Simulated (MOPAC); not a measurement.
A run for MOPAC: AM1 on C4H6 (SMILES C=CC=C), a point of a torsion scan.

```
AM1 1SCF PRECISE CHARGE=0 THREADS=1
C4H6

C      1.30312242 1     1.11527970 1     0.64160989 1
C      0.50649593 1     0.05994413 1     0.51298697 1
C     -0.50650771 1    -0.05994189 1    -0.51305324 1
C     -1.30310294 1    -1.11530176 1    -0.64162376 1
H      1.23501530 1     1.95770546 1    -0.02756608 1
H      2.04914741 1     1.17842916 1     1.41505455 1
H      0.59239373 1    -0.77511506 1     1.19653477 1
H     -0.59238620 1     0.77513438 1    -1.19658179 1
H     -2.04914892 1    -1.17849234 1    -1.41504249 1
H     -1.23494261 1    -1.95769742 1     0.02760238 1
```

It printed:

```
*******************************************************************************
 **                                                                           **
 **                              MOPAC v23.2.5                                **
 **                                                                           **
 *******************************************************************************
 ** MOPAC's Digital Object Identifier: https://doi.org/10.5281/zenodo.6511958 **
 **                                                                           **
 ** Please cite the open-source release paper for use of this MOPAC version:  **
 ** J. E. Moussa and J. J. P. Stewart (2026)                                  **
 ** MOPAC: An open-source semiempirical molecular orbital program             **
 ** J. Open Source Softw., 11(119), 8025, https://doi.org/10.21105/joss.08025 **
 *******************************************************************************

                              AM1 CALCULATION RESULTS

 *******************************************************************************
 *  AM1        - The AM1 Hamiltonian to be used
 *
 *
 *
 *                 CHARGE ON SYSTEM = 0
 *
 *
 *
 *  PRECISE    - TIGHTER CRITERIA TO BE USED
 *  1SCF       - DO 1 SCF AND THEN STOP
 *  THREADS=1  - MULTI-THREADING NOT USED
 *  T=         - A TIME OF 172800.0 SECONDS REQUESTED
 *  DUMP=N     - RESTART FILE WRITTEN EVERY 7200.0 SECONDS REQUESTED
 *******************************************************************************
AM1 1SCF PRECISE CHARGE=0 THREADS=1
 C4H6

   ATOM   CHEMICAL          X               Y               Z
  NUMBER   SYMBOL      (ANGSTROMS)     (ANGSTROMS)     (ANGSTROMS)

     1       C          1.30312242  *   1.11527970  *   0.64160989  *
     2       C          0.50649593  *   0.05994413  *   0.51298697  *
     3       C         -0.50650771  *  -0.05994189  *  -0.51305324  *
     4       C         -1.30310294  *  -1.11530176  *  -0.64162376  *
     5       H          1.23501530  *   1.95770546  *  -0.02756608  *
     6       H          2.04914741  *   1.17842916  *   1.41505455  *
     7       H          0.59239373  *  -0.77511506  *   1.19653477  *
     8       H         -0.59238620  *   0.77513438  *  -1.19658179  *
     9       H         -2.04914892  *  -1.17849234  *  -1.41504249  *
    10       H         -1.23494261  *  -1.95769742  *   0.02760238  *



          CARTESIAN COORDINATES

    NO.       ATOM           X           Y           Z

     1         C          1.3031      1.1153      0.6416
     2         C          0.5065      0.0599      0.5130
     3         C         -0.5065     -0.0599     -0.5131
     4         C         -1.3031     -1.1153     -0.6416
     5         H          1.2350      1.9577     -0.0276
     6         H          2.0491      1.1784      1.4151
     7         H          0.5924     -0.7751      1.1965
     8         H         -0.5924      0.7751     -1.1966
     9         H         -2.0491     -1.1785     -1.4150
    10         H         -1.2349     -1.9577      0.0276

  H: (AM1): M.J.S. DEWAR ET AL, J. AM. CHEM. SOC. 107 3902-3909 (1985)
  C: (AM1): M.J.S. DEWAR ET AL, J. AM. CHEM. SOC. 107 3902-3909 (1985)

           Empirical Formula: C4 H6  =    10 atoms



      MOLECULAR POINT GROUP   :   C2h


      RHF CALCULATION, NO. OF DOUBLY OCCUPIED LEVELS = 11


 -------------------------------------------------------------------------------
 AM1 1SCF PRECISE CHARGE=0 THREADS=1
 C4H6



     1SCF WAS SPECIFIED, SO BFGS WAS NOT USED
     SCF FIELD WAS ACHIEVED


                              AM1 CALCULATION
                                                       MOPAC v23.2.5 Linux




          FINAL HEAT OF FORMATION =         31.21757 KCAL/MOL =     130.61432 KJ/MOL


          COSMO AREA              =        106.52 SQUARE ANGSTROMS
          COSMO VOLUME            =         89.91 CUBIC ANGSTROMS

          IONIZATION POTENTIAL    =          9.396514 EV
          HOMO LUMO ENERGIES (EV) =         -9.397  0.437
          NO. OF FILLED LEVELS    =         11
          MOLECULAR WEIGHT        =         54.0914         POINT GROUP:  C2h

          MOLECULAR DIMENSIONS (Angstroms)

            Atom       Atom       Distance
            H     9    H     6     5.51004
            H    10    H     5     3.04937
            C     1    C     4     0.00005


          SCF CALCULATIONS        =          1





   ATOM   CHEMICAL          X               Y               Z
  NUMBER   SYMBOL      (ANGSTROMS)     (ANGSTROMS)     (ANGSTROMS)

     1       C          1.30312242  *   1.11527970  *   0.64160989  *
     2       C          0.50649593  *   0.05994413  *   0.51298697  *
     3       C         -0.50650771  *  -0.05994189  *  -0.51305324  *
     4       C         -1.30310294  *  -1.11530176  *  -0.64162376  *
     5       H          1.23501530  *   1.95770546  *  -0.02756608  *
     6       H          2.04914741  *   1.17842916  *   1.41505455  *
     7       H          0.59239373  *  -0.77511506  *   1.19653477  *
     8       H         -0.59238620  *   0.77513438  *  -1.19658179  *
     9       H         -2.04914892  *  -1.17849234  *  -1.41504249  *
    10       H         -1.23494261  *  -1.95769742  *   0.02760238  *

                             CARTESIAN COORDINATES

   1    C        1.303122420     1.115279700     0.641609890
   2    C        0.506495930     0.059944130     0.512986970
   3    C       -0.506507710    -0.059941890    -0.513053240
   4    C       -1.303102940    -1.115301760    -0.641623760
   5    H        1.235015300     1.957705460    -0.027566080
   6    H        2.049147410     1.178429160     1.415054550
   7    H        0.592393730    -0.775115060     1.196534770
   8    H       -0.592386200     0.775134380    -1.196581790
   9    H       -2.049148920    -1.178492340    -1.415042490
  10    H       -1.234942610    -1.957697420     0.027602380


           Empirical Formula: C4 H6  =    10 atoms



      MOLECULAR POINT GROUP   :   C2h


                  EIGENVALUES
 -36.32400 -31.38859 -23.34618 -20.35198 -16.01874 -15.77419 -13.46160 -13.00237
 -12.12729 -11.77724  -9.39651   0.43686   2.30808   3.81722   4.25424   4.43016
   4.85045   4.97338   5.35663   5.57781   5.74638   6.00080


              NET ATOMIC CHARGES AND DIPOLE CONTRIBUTIONS

  ATOM NO.   TYPE          CHARGE      No. of ELECS.   s-Pop       p-Pop
    1          C          -0.204508        4.2045     1.23884     2.96567
    2          C          -0.136545        4.1365     1.21102     2.92553
    3          C          -0.136540        4.1365     1.21102     2.92552
    4          C          -0.204505        4.2045     1.23884     2.96567
    5          H           0.109398        0.8906     0.89060
    6          H           0.113210        0.8868     0.88679
    7          H           0.118436        0.8816     0.88156
    8          H           0.118442        0.8816     0.88156
    9          H           0.113211        0.8868     0.88679
   10          H           0.109401        0.8906     0.89060
 DIPOLE           X         Y         Z       TOTAL
 POINT-CHG.    -0.000    -0.000    -0.000     0.000
 HYBRID         0.000     0.000     0.000     0.000
 SUM           -0.000    -0.000     0.000     0.000


          ATOMIC ORBITAL ELECTRON POPULATIONS

     Atom    s        px        py        pz
    1  C   1.23884   0.98325   0.97264   1.00979
    2  C   1.21102   0.96097   0.98421   0.98035
    3  C   1.21102   0.96097   0.98421   0.98035
    4  C   1.23884   0.98325   0.97263   1.00979
    5  H   0.89060
    6  H   0.88679
    7  H   0.88156
    8  H   0.88156
    9  H   0.88679
   10  H   0.89060

 **********************
 *                    *
 * JOB ENDED NORMALLY *
 *                    *
 **********************




 == MOPAC DONE ==
```

The run finished.

Cost: very roughly 0.03 core-seconds.
